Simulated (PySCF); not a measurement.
# CH3NO: core binding energies at several levels of theory

How much do the core binding energies of CH3NO (`NC=O`) depend on the level of theory, and what does each level cost?

Programs: PySCF 2.14.0, with density-fitted response routines of our own. Each step states its level of theory. These are calculated values for one molecule in the gas phase, unless marked as measured. Atoms are numbered from 0 throughout.

**What was measured.**

From Reference energies for non-relativistic core ionization potentials, arXiv:2604.05920, for the gas: N1s binding energy of N0 406.39 eV; O1s binding energy of O2 537.74 eV.

Qian, Crumlin, Prendergast, Phys. Chem. Chem. Phys. 2022, 24, 2243 reports, for the gas: C1s binding energy of C1 294.5 eV.

The results are compared with them further down.

### 1 Starting geometry

6 atoms, charge 0, multiplicity 1; geometry from: GFN2-xTB. The atoms were then displaced at random by about 0.01 Å, so the start is not that level's minimum.

Bonds of the start (Å): N0–C1 1.32, C1–O2 1.19, N0–H3 0.98, N0–H4 1.03, C1–H5 1.12.

### 2 Optimising the geometry at PBE0-D3(BJ)/def2-SVP

The job: settings as JSON, then the geometry in Å.

```
{"job": {"xc": "PBE0", "basis": "def2-SVP", "d3": "d3bj", "grid": 1, "shake": 0.01, "kind": "geom"}, "charge": 0, "multiplicity": 1}
N     -0.659980    -0.078360     0.067020
C      0.649720     0.046780    -0.072150
O      1.394080    -0.881260    -0.123570
H     -1.056100    -0.968940     0.127900
H     -1.285430     0.742160     0.092860
H      0.981890     1.109600    -0.136720
```

Command:

```console
OMP_NUM_THREADS=1 python probes_run.py task.json out
```

One launch serves the whole session: the jobs run in the order shown.

Standard output:

```text
step   0  E = -169.57831197  max force = 0.052506
step   1  E = -169.57961328  max force = 0.025440
step   2  E = -169.57996563  max force = 0.017448
step   3  E = -169.58080676  max force = 0.004174
step   4  E = -169.58107044  max force = 0.002720
step   5  E = -169.58139671  max force = 0.002966
step   6  E = -169.58154149  max force = 0.002025
step   7  E = -169.58163634  max force = 0.001805
step   8  E = -169.58172358  max force = 0.001516
step   9  E = -169.58177316  max force = 0.000699
step  10  E = -169.58178280  max force = 0.000381
optimisation converged
```

It took 14 s on 1 thread of Arm Neoverse N1, shared host; peak memory 0.27 GiB.

Step by step:

```tsv
step	energy from step 0 (eV)	largest force component (eV/Å)
0	0.0000	2.7000
1	-0.0354	1.3082
2	-0.0450	0.8972
3	-0.0679	0.2146
4	-0.0751	0.1399
5	-0.0839	0.1525
6	-0.0879	0.1041
7	-0.0905	0.0928
8	-0.0928	0.0780
9	-0.0942	0.0359
10	-0.0944	0.0196
```

Distances of close pairs at the start and the end, largest changes first:

```tsv
bond	before (Å)	after (Å)	change (Å)
N0–H3	0.977	1.013	+0.036
N0–C1	1.323	1.354	+0.031
N0–H4	1.032	1.010	-0.022
C1–O2	1.191	1.206	+0.016
C1–H5	1.115	1.119	+0.004
```

The final coordinates are the input of the step that follows.

```tsv
at the end point	value
point group (found at 0.08 Å tolerance)	Cs
rotational constants (GHz, main isotopes)	73.895, 11.398, 9.875
dipole moment (D)	3.88
```

### 3 Core-electron binding energies: SCAN, X2C

The job: settings as JSON, then the geometry in Å.

```
{"job": {"kind": "xps"}, "charge": 0, "multiplicity": 1}
N     -0.674484    -0.063787     0.119381
C      0.650285     0.043531    -0.139906
O      1.380144    -0.872506    -0.428895
H     -1.109313    -0.977703     0.085922
H     -1.229557     0.739136     0.377791
H      1.008082     1.100639    -0.058500
```

Level: delta-SCF UKS SCAN, pcX-2 on the ionised atom, pcseg-1 elsewhere, spin-free X2C.

Standard output:

```text
ground state, core basis on atom 0 (N), 88 functions
  cycle   1  E = -169.79834127  |g| = 7.50e-01
  cycle   2  E = -168.93541004  |g| = 2.08e+00
  cycle   3  E = -169.90244278  |g| = 2.55e-01
  cycle   4  E = -169.91238833  |g| = 1.42e-01
  cycle   5  E = -169.91636049  |g| = 2.17e-02
  cycle   6  E = -169.91646684  |g| = 7.39e-03
  cycle   7  E = -169.91648053  |g| = 1.09e-03
  cycle   8  E = -169.91648176  |g| = 1.87e-04
  E(ground) = -169.92301949 Eh
hole in N 1s of atom 0
  cycle   1  E = -154.29567840  |g| = 1.86e+00
  cycle   2  E = -153.40338341  |g| = 2.25e+00
  cycle   3  E = -154.67978227  |g| = 8.60e-01
  cycle   4  E = -154.84716610  |g| = 5.78e-01
  cycle   5  E = -154.97667492  |g| = 5.39e-02
  cycle   6  E = -154.97767919  |g| = 1.48e-02
  cycle   7  E = -154.97778020  |g| = 4.48e-03
  cycle   8  E = -154.97779038  |g| = 1.15e-03
  cycle   9  E = -154.97779168  |g| = 3.94e-04
  E(ion) = -154.98290634 Eh   <S^2> = 0.7642   hole on atom = 1.000   binding energy = 406.541 eV
ground state, core basis on atom 1 (C), 88 functions
  cycle   1  E = -169.90851027  |g| = 5.71e-02
  cycle   2  E = -169.90850013  |g| = 1.64e-02
  cycle   3  E = -169.90846727  |g| = 2.03e-02
  cycle   4  E = -169.90855464  |g| = 1.71e-03
  cycle   5  E = -169.90855382  |g| = 3.80e-04
  E(ground) = -169.91690242 Eh
hole in C 1s of atom 1
  cycle   1  E = -158.56272952  |g| = 1.50e+00
  cycle   2  E = -157.76968801  |g| = 1.96e+00
  cycle   3  E = -158.98811667  |g| = 5.20e-01
  cycle   4  E = -159.07366564  |g| = 2.17e-01
  cycle   5  E = -159.09178199  |g| = 5.93e-02
  cycle   6  E = -159.08925992  |g| = 9.18e-02
  cycle   7  E = -159.09318705  |g| = 8.39e-03
  cycle   8  E = -159.09322880  |g| = 1.72e-03
  cycle   9  E = -159.09323452  |g| = 1.10e-03
  cycle  10  E = -159.09323740  |g| = 4.55e-04
  E(ion) = -159.10037197 Eh   <S^2> = 0.7766   hole on atom = 1.000   binding energy = 294.333 eV
ground state, core basis on atom 2 (O), 88 functions
  cycle   1  E = -169.93230796  |g| = 9.68e-02
  cycle   2  E = -169.93100341  |g| = 8.91e-02
  cycle   3  E = -169.93113133  |g| = 8.54e-02
  cycle   4  E = -169.93253567  |g| = 5.09e-03
  cycle   5  E = -169.93254277  |g| = 7.50e-04
  cycle   6  E = -169.93254266  |g| = 3.14e-04
  E(ground) = -169.93835215 Eh
hole in O 1s of atom 2
  cycle   1  E = -149.35888353  |g| = 2.22e+00
  cycle   2  E = -148.77060176  |g| = 2.25e+00
  cycle   3  E = -149.98359502  |g| = 6.78e-01
  cycle   4  E = -150.03305440  |g| = 5.41e-01
  cycle   5  E = -150.17352914  |g| = 8.88e-02
  cycle   6  E = -150.17681483  |g| = 3.34e-02
  cycle   7  E = -150.17732534  |g| = 3.71e-03
  cycle   8  E = -150.17733626  |g| = 1.42e-03
  cycle   9  E = -150.17733932  |g| = 7.56e-04
  cycle  10  E = -150.17734075  |g| = 3.92e-04
  E(ion) = -150.18516722 Eh   <S^2> = 0.7658   hole on atom = 1.000   binding energy = 537.512 eV
```

It took 9.2 s on 1 thread of Arm Neoverse N1, shared host; peak memory 0.32 GiB.

The holes in one table. −ε is the ground-state orbital energy:

```tsv
hole	stands for	environment	ΔSCF (eV)	−ε (eV)	⟨S²⟩	measured (eV)
N1s on N0	N0	amide-type nitrogen	406.54	386.9	0.764	406.39
C1s on C1	C1	amide carbonyl carbon	294.33	276.4	0.777	294.50
O1s on O2	O2	amide-type carbonyl oxygen	537.51	515.8	0.766	537.74
```

Measured: gas; Reference energies for non-relativistic core ionization potentials, arXiv:2604.05920; gas; Qian, Crumlin, Prendergast, Phys. Chem. Chem. Phys. 2022, 24, 2243.

### 4 Core holes by ΔSCF: r2SCAN, X2C

Settings changed since step 3:

```diff
@@ -1,2 +1,2 @@
-{"job": {"kind": "xps"}, "charge": 0, "multiplicity": 1}
+{"job": {"kind": "xps", "xc": "r2SCAN"}, "charge": 0, "multiplicity": 1}
 N     -0.674484    -0.063787     0.119381
```

With the program's defaults for keys left out, this is: delta-SCF UKS r2SCAN, pcX-2 on the ionised atom, pcseg-1 elsewhere, spin-free X2C.

Standard output:

```text
ground state, core basis on atom 0 (N), 88 functions
  cycle   1  E = -169.76932691  |g| = 7.87e-01
  cycle   2  E = -168.78835732  |g| = 2.20e+00
  cycle   3  E = -169.88094527  |g| = 2.71e-01
  cycle   4  E = -169.89197847  |g| = 1.58e-01
  cycle   5  E = -169.89689138  |g| = 2.25e-02
  cycle   6  E = -169.89700265  |g| = 7.11e-03
  cycle   7  E = -169.89701585  |g| = 1.02e-03
  cycle   8  E = -169.89701600  |g| = 1.55e-04
  E(ground) = -169.89671281 Eh
hole in N 1s of atom 0
  cycle   1  E = -154.28228498  |g| = 1.86e+00
  cycle   2  E = -153.33314632  |g| = 2.28e+00
  cycle   3  E = -154.65193722  |g| = 8.71e-01
  cycle   4  E = -154.82411910  |g| = 5.86e-01
  cycle   5  E = -154.95669549  |g| = 5.35e-02
  cycle   6  E = -154.95774476  |g| = 1.67e-02
  cycle   7  E = -154.95786279  |g| = 4.74e-03
  cycle   8  E = -154.95787400  |g| = 7.35e-04
  cycle   9  E = -154.95787382  |g| = 3.36e-04
  E(ion) = -154.95743257 Eh   <S^2> = 0.7622   hole on atom = 1.000   binding energy = 406.519 eV
ground state, core basis on atom 1 (C), 88 functions
  cycle   1  E = -169.89056867  |g| = 6.88e-02
  cycle   2  E = -169.89022087  |g| = 5.29e-02
  cycle   3  E = -169.89061838  |g| = 3.06e-02
  cycle   4  E = -169.89080622  |g| = 5.58e-03
  cycle   5  E = -169.89081286  |g| = 2.09e-03
  cycle   6  E = -169.89081171  |g| = 1.92e-04
  E(ground) = -169.89052543 Eh
hole in C 1s of atom 1
  cycle   1  E = -158.55563012  |g| = 1.50e+00
  cycle   2  E = -157.76124527  |g| = 1.94e+00
  cycle   3  E = -158.96746506  |g| = 5.23e-01
  cycle   4  E = -159.04620288  |g| = 2.66e-01
  cycle   5  E = -159.04714226  |g| = 2.66e-01
  cycle   6  E = -159.07775498  |g| = 3.71e-02
  cycle   7  E = -159.07842482  |g| = 4.19e-03
  cycle   8  E = -159.07844520  |g| = 1.59e-03
  cycle   9  E = -159.07845254  |g| = 1.13e-03
  cycle  10  E = -159.07845643  |g| = 3.92e-04
  E(ion) = -159.07811143 Eh   <S^2> = 0.7721   hole on atom = 1.000   binding energy = 294.221 eV
ground state, core basis on atom 2 (O), 88 functions
  cycle   1  E = -169.91274526  |g| = 1.06e-01
  cycle   2  E = -169.91073647  |g| = 1.11e-01
  cycle   3  E = -169.91159158  |g| = 8.80e-02
  cycle   4  E = -169.91306087  |g| = 9.53e-03
  cycle   5  E = -169.91308028  |g| = 8.71e-04
  cycle   6  E = -169.91308053  |g| = 3.36e-04
  E(ground) = -169.91344994 Eh
hole in O 1s of atom 2
  cycle   1  E = -149.34930261  |g| = 2.22e+00
  cycle   2  E = -148.70648798  |g| = 2.29e+00
  cycle   3  E = -149.96004458  |g| = 6.85e-01
  cycle   4  E = -150.01645404  |g| = 5.50e-01
  cycle   5  E = -150.15796701  |g| = 8.57e-02
  cycle   6  E = -150.16090548  |g| = 3.14e-02
  cycle   7  E = -150.16133771  |g| = 2.71e-03
  cycle   8  E = -150.16134105  |g| = 7.16e-04
  cycle   9  E = -150.16134218  |g| = 2.76e-04
  E(ion) = -150.16145435 Eh   <S^2> = 0.7616   hole on atom = 1.000   binding energy = 537.479 eV
```

Run time: 9.1 s. Hardware: 1 thread of Arm Neoverse N1, shared host; peak memory 0.32 GiB.

Binding energies by hole, beside the orbital energy of the ground state; the difference holds orbital relaxation and, for a density functional, its self-interaction error:

```tsv
hole	stands for	environment	ΔSCF (eV)	−ε (eV)	⟨S²⟩	measured (eV)
N1s on N0	N0	amide-type nitrogen	406.52	386.5	0.762	406.39
C1s on C1	C1	amide carbonyl carbon	294.22	275.9	0.772	294.50
O1s on O2	O2	amide-type carbonyl oxygen	537.48	515.3	0.762	537.74
```

Measured: gas; Reference energies for non-relativistic core ionization potentials, arXiv:2604.05920; gas; Qian, Crumlin, Prendergast, Phys. Chem. Chem. Phys. 2022, 24, 2243.

### 5 Core-electron binding energies: B3LYP, X2C

Settings changed since step 4:

```diff
@@ -1,2 +1,2 @@
-{"job": {"kind": "xps", "xc": "r2SCAN"}, "charge": 0, "multiplicity": 1}
+{"job": {"kind": "xps", "xc": "B3LYP"}, "charge": 0, "multiplicity": 1}
 N     -0.674484    -0.063787     0.119381
```

Level: delta-SCF UKS B3LYP, pcX-2 on the ionised atom, pcseg-1 elsewhere, spin-free X2C.

Standard output:

```text
ground state, core basis on atom 0 (N), 88 functions
  cycle   1  E = -169.86157675  |g| = 8.00e-01
  cycle   2  E = -169.16213503  |g| = 1.97e+00
  cycle   3  E = -169.98575381  |g| = 2.03e-01
  cycle   4  E = -169.99154450  |g| = 1.22e-01
  cycle   5  E = -169.99437355  |g| = 1.26e-02
  cycle   6  E = -169.99440702  |g| = 4.88e-03
  cycle   7  E = -169.99441178  |g| = 9.93e-04
  cycle   8  E = -169.99441279  |g| = 1.61e-04
  E(ground) = -169.99440874 Eh
hole in N 1s of atom 0
  cycle   1  E = -154.38028095  |g| = 1.87e+00
  cycle   2  E = -153.71501560  |g| = 2.13e+00
  cycle   3  E = -154.87857552  |g| = 6.84e-01
  cycle   4  E = -154.95823326  |g| = 5.09e-01
  cycle   5  E = -155.05530824  |g| = 3.54e-02
  cycle   6  E = -155.05576482  |g| = 9.48e-03
  cycle   7  E = -155.05580560  |g| = 2.45e-03
  cycle   8  E = -155.05580891  |g| = 4.78e-04
  E(ion) = -155.05580913 Eh   <S^2> = 0.7583   hole on atom = 1.000   binding energy = 406.500 eV
ground state, core basis on atom 1 (C), 88 functions
  cycle   1  E = -169.98760134  |g| = 4.74e-02
  cycle   2  E = -169.98751511  |g| = 3.33e-02
  cycle   3  E = -169.98765574  |g| = 2.08e-02
  cycle   4  E = -169.98772422  |g| = 8.51e-03
  cycle   5  E = -169.98773821  |g| = 1.22e-03
  cycle   6  E = -169.98773795  |g| = 9.45e-05
  E(ground) = -169.98773823 Eh
hole in C 1s of atom 1
  cycle   1  E = -158.64336660  |g| = 1.50e+00
  cycle   2  E = -158.01460504  |g| = 1.87e+00
  cycle   3  E = -159.08735911  |g| = 4.62e-01
  cycle   4  E = -159.14218973  |g| = 2.45e-01
  cycle   5  E = -159.15348160  |g| = 1.64e-01
  cycle   6  E = -159.16525668  |g| = 2.41e-02
  cycle   7  E = -159.16550920  |g| = 3.58e-03
  cycle   8  E = -159.16553052  |g| = 1.50e-03
  cycle   9  E = -159.16554046  |g| = 8.26e-04
  cycle  10  E = -159.16554596  |g| = 5.12e-04
  cycle  11  E = -159.16554856  |g| = 2.82e-04
  E(ion) = -159.16552209 Eh   <S^2> = 0.7660   hole on atom = 1.000   binding energy = 294.488 eV
ground state, core basis on atom 2 (O), 88 functions
  cycle   1  E = -170.01066267  |g| = 6.98e-02
  cycle   2  E = -170.01002602  |g| = 6.70e-02
  cycle   3  E = -170.01043639  |g| = 4.64e-02
  cycle   4  E = -170.01082296  |g| = 2.74e-03
  cycle   5  E = -170.01082423  |g| = 3.70e-04
  E(ground) = -170.01083367 Eh
hole in O 1s of atom 2
  cycle   1  E = -149.44969416  |g| = 2.23e+00
  cycle   2  E = -148.99512629  |g| = 2.22e+00
  cycle   3  E = -150.14753056  |g| = 5.43e-01
  cycle   4  E = -150.17947215  |g| = 4.32e-01
  cycle   5  E = -150.26212611  |g| = 5.66e-02
  cycle   6  E = -150.26332910  |g| = 1.65e-02
  cycle   7  E = -150.26345466  |g| = 1.49e-03
  cycle   8  E = -150.26345671  |g| = 4.48e-04
  E(ion) = -150.26345281 Eh   <S^2> = 0.7580   hole on atom = 1.000   binding energy = 537.354 eV
```

Run time: 8.7 s. Hardware: 1 thread of Arm Neoverse N1, shared host; peak memory 0.33 GiB.

Binding energies by hole, beside the orbital energy of the ground state; the difference holds orbital relaxation and, for a density functional, its self-interaction error:

```tsv
hole	stands for	environment	ΔSCF (eV)	−ε (eV)	⟨S²⟩	measured (eV)
N1s on N0	N0	amide-type nitrogen	406.50	390.7	0.758	406.39
C1s on C1	C1	amide carbonyl carbon	294.49	279.8	0.766	294.50
O1s on O2	O2	amide-type carbonyl oxygen	537.35	520.1	0.758	537.74
```

Measured: gas; Reference energies for non-relativistic core ionization potentials, arXiv:2604.05920; gas; Qian, Crumlin, Prendergast, Phys. Chem. Chem. Phys. 2022, 24, 2243.

### 6 Core-electron binding energies: PBE0, X2C

Settings changed since step 5:

```diff
@@ -1,2 +1,2 @@
-{"job": {"kind": "xps", "xc": "B3LYP"}, "charge": 0, "multiplicity": 1}
+{"job": {"kind": "xps", "xc": "PBE0"}, "charge": 0, "multiplicity": 1}
 N     -0.674484    -0.063787     0.119381
```

Method: delta-SCF UKS PBE0, pcX-2 on the ionised atom, pcseg-1 elsewhere, spin-free X2C.

Standard output:

```text
ground state, core basis on atom 0 (N), 88 functions
  cycle   1  E = -169.67965769  |g| = 7.55e-01
  cycle   2  E = -169.19524212  |g| = 1.71e+00
  cycle   3  E = -169.79473552  |g| = 1.51e-01
  cycle   4  E = -169.79803570  |g| = 8.65e-02
  cycle   5  E = -169.79945688  |g| = 1.01e-02
  cycle   6  E = -169.79947928  |g| = 3.71e-03
  cycle   7  E = -169.79948131  |g| = 7.59e-04
  cycle   8  E = -169.79948176  |g| = 1.20e-04
  E(ground) = -169.79950658 Eh
hole in N 1s of atom 0
  cycle   1  E = -154.20278774  |g| = 1.87e+00
  cycle   2  E = -153.71078645  |g| = 1.99e+00
  cycle   3  E = -154.73443819  |g| = 6.20e-01
  cycle   4  E = -154.80460952  |g| = 4.46e-01
  cycle   5  E = -154.87900306  |g| = 3.07e-02
  cycle   6  E = -154.87935423  |g| = 7.76e-03
  cycle   7  E = -154.87938322  |g| = 2.06e-03
  cycle   8  E = -154.87938649  |g| = 5.36e-04
  cycle   9  E = -154.87938659  |g| = 1.88e-04
  E(ion) = -154.87941554 Eh   <S^2> = 0.7602   hole on atom = 1.000   binding energy = 405.996 eV
ground state, core basis on atom 1 (C), 88 functions
  cycle   1  E = -169.79264892  |g| = 6.27e-02
  cycle   2  E = -169.79258305  |g| = 3.24e-02
  cycle   3  E = -169.79269446  |g| = 2.27e-02
  cycle   4  E = -169.79279523  |g| = 3.42e-03
  cycle   5  E = -169.79279738  |g| = 9.12e-04
  cycle   6  E = -169.79279694  |g| = 9.87e-05
  E(ground) = -169.79282901 Eh
hole in C 1s of atom 1
  cycle   1  E = -158.47182151  |g| = 1.50e+00
  cycle   2  E = -157.97910007  |g| = 1.75e+00
  cycle   3  E = -158.91917026  |g| = 4.48e-01
  cycle   4  E = -158.96954485  |g| = 2.41e-01
  cycle   5  E = -158.98283655  |g| = 1.46e-01
  cycle   6  E = -158.99230777  |g| = 1.85e-02
  cycle   7  E = -158.99247800  |g| = 4.08e-03
  cycle   8  E = -158.99251601  |g| = 2.06e-03
  cycle   9  E = -158.99254064  |g| = 1.25e-03
  cycle  10  E = -158.99255410  |g| = 8.91e-04
  cycle  11  E = -158.99256509  |g| = 4.77e-04
  E(ion) = -158.99256932 Eh   <S^2> = 0.7743   hole on atom = 1.000   binding energy = 293.890 eV
ground state, core basis on atom 2 (O), 88 functions
  cycle   1  E = -169.81571540  |g| = 9.27e-02
  cycle   2  E = -169.81515870  |g| = 6.44e-02
  cycle   3  E = -169.81521686  |g| = 6.18e-02
  cycle   4  E = -169.81590116  |g| = 3.30e-03
  cycle   5  E = -169.81590365  |g| = 4.59e-04
  E(ground) = -169.81590429 Eh
hole in O 1s of atom 2
  cycle   1  E = -149.27226778  |g| = 2.23e+00
  cycle   2  E = -148.95654227  |g| = 2.10e+00
  cycle   3  E = -149.99474969  |g| = 4.90e-01
  cycle   4  E = -150.02889672  |g| = 3.65e-01
  cycle   5  E = -150.08745179  |g| = 4.85e-02
  cycle   6  E = -150.08831988  |g| = 1.24e-02
  cycle   7  E = -150.08839373  |g| = 1.51e-03
  cycle   8  E = -150.08839589  |g| = 5.14e-04
  cycle   9  E = -150.08839611  |g| = 2.08e-04
  E(ion) = -150.08839237 Eh   <S^2> = 0.7597   hole on atom = 1.000   binding energy = 536.813 eV
```

Wall time 8.5 s (1 thread of Arm Neoverse N1, shared host); peak memory 0.34 GiB.

Binding energies by hole, beside the orbital energy of the ground state; the difference holds orbital relaxation and, for a density functional, its self-interaction error:

```tsv
hole	stands for	environment	ΔSCF (eV)	−ε (eV)	⟨S²⟩	measured (eV)
N1s on N0	N0	amide-type nitrogen	406.00	392.5	0.760	406.39
C1s on C1	C1	amide carbonyl carbon	293.89	281.1	0.774	294.50
O1s on O2	O2	amide-type carbonyl oxygen	536.81	522.2	0.760	537.74
```

Measured: gas; Reference energies for non-relativistic core ionization potentials, arXiv:2604.05920; gas; Qian, Crumlin, Prendergast, Phys. Chem. Chem. Phys. 2022, 24, 2243.

### 7 Core-electron binding energies: PBE, X2C

Settings changed since step 6:

```diff
@@ -1,2 +1,2 @@
-{"job": {"kind": "xps", "xc": "PBE0"}, "charge": 0, "multiplicity": 1}
+{"job": {"kind": "xps", "xc": "PBE"}, "charge": 0, "multiplicity": 1}
 N     -0.674484    -0.063787     0.119381
```

With the program's defaults for keys left out, this is: delta-SCF UKS PBE, pcX-2 on the ionised atom, pcseg-1 elsewhere, spin-free X2C.

Standard output:

```text
ground state, core basis on atom 0 (N), 88 functions
  cycle   1  E = -169.66101154  |g| = 8.23e-01
  cycle   2  E = -167.91691245  |g| = 2.71e+00
  cycle   3  E = -169.76885538  |g| = 3.83e-01
  cycle   4  E = -169.78873059  |g| = 2.57e-01
  cycle   5  E = -169.80177577  |g| = 2.66e-02
  cycle   6  E = -169.80194789  |g| = 8.97e-03
  cycle   7  E = -169.80196860  |g| = 2.59e-03
  cycle   8  E = -169.80197023  |g| = 3.84e-04
  E(ground) = -169.80199719 Eh
hole in N 1s of atom 0
  cycle   1  E = -154.21737187  |g| = 1.88e+00
  cycle   2  E = -152.85369869  |g| = 2.56e+00
  cycle   3  E = -154.48456853  |g| = 1.01e+00
  cycle   4  E = -154.69866798  |g| = 7.11e-01
  cycle   5  E = -154.89294395  |g| = 7.00e-02
  cycle   6  E = -154.89461232  |g| = 2.64e-02
  cycle   7  E = -154.89489304  |g| = 8.01e-03
  cycle   8  E = -154.89492115  |g| = 9.64e-04
  cycle   9  E = -154.89492141  |g| = 2.62e-04
  E(ion) = -154.89495777 Eh   <S^2> = 0.7583   hole on atom = 1.000   binding energy = 405.641 eV
ground state, core basis on atom 1 (C), 88 functions
  cycle   1  E = -169.79479696  |g| = 7.66e-02
  cycle   2  E = -169.79447042  |g| = 4.85e-02
  cycle   3  E = -169.79456305  |g| = 4.49e-02
  cycle   4  E = -169.79494181  |g| = 1.21e-02
  cycle   5  E = -169.79497029  |g| = 3.36e-03
  cycle   6  E = -169.79497285  |g| = 2.49e-04
  E(ground) = -169.79500826 Eh
hole in C 1s of atom 1
  cycle   1  E = -158.49610522  |g| = 1.51e+00
  cycle   2  E = -157.39553660  |g| = 2.16e+00
  cycle   3  E = -158.88466958  |g| = 5.67e-01
  cycle   4  E = -158.85218242  |g| = 5.93e-01
  cycle   5  E = -158.94302467  |g| = 4.23e-01
  cycle   6  E = -159.01993823  |g| = 3.24e-02
  cycle   7  E = -159.02038898  |g| = 6.89e-03
  cycle   8  E = -159.02040923  |g| = 1.00e-03
  cycle   9  E = -159.02041064  |g| = 4.04e-04
  E(ion) = -159.02041169 Eh   <S^2> = 0.7637   hole on atom = 1.000   binding energy = 293.192 eV
ground state, core basis on atom 2 (O), 88 functions
  cycle   1  E = -169.81803226  |g| = 1.16e-01
  cycle   2  E = -169.81560736  |g| = 1.20e-01
  cycle   3  E = -169.81551050  |g| = 1.21e-01
  cycle   4  E = -169.81829092  |g| = 1.04e-02
  cycle   5  E = -169.81831519  |g| = 9.89e-04
  cycle   6  E = -169.81831583  |g| = 4.86e-04
  E(ground) = -169.81832666 Eh
hole in O 1s of atom 2
  cycle   1  E = -149.28386768  |g| = 2.25e+00
  cycle   2  E = -148.33582722  |g| = 2.52e+00
  cycle   3  E = -149.82938838  |g| = 7.93e-01
  cycle   4  E = -149.87950871  |g| = 6.80e-01
  cycle   5  E = -150.09370177  |g| = 1.11e-01
  cycle   6  E = -150.09860969  |g| = 4.75e-02
  cycle   7  E = -150.09960308  |g| = 4.90e-03
  cycle   8  E = -150.09961552  |g| = 6.17e-04
  cycle   9  E = -150.09961564  |g| = 1.35e-04
  E(ion) = -150.09961787 Eh   <S^2> = 0.7577   hole on atom = 1.000   binding energy = 536.573 eV
```

Run time: 6 s. Hardware: 1 thread of Arm Neoverse N1, shared host; peak memory 0.34 GiB.

The holes in one table. −ε is the ground-state orbital energy:

```tsv
hole	stands for	environment	ΔSCF (eV)	−ε (eV)	⟨S²⟩	measured (eV)
N1s on N0	N0	amide-type nitrogen	405.64	381.6	0.758	406.39
C1s on C1	C1	amide carbonyl carbon	293.19	271.6	0.764	294.50
O1s on O2	O2	amide-type carbonyl oxygen	536.57	509.8	0.758	537.74
```

Measured: gas; Reference energies for non-relativistic core ionization potentials, arXiv:2604.05920; gas; Qian, Crumlin, Prendergast, Phys. Chem. Chem. Phys. 2022, 24, 2243.

[end of part 1 of 3]
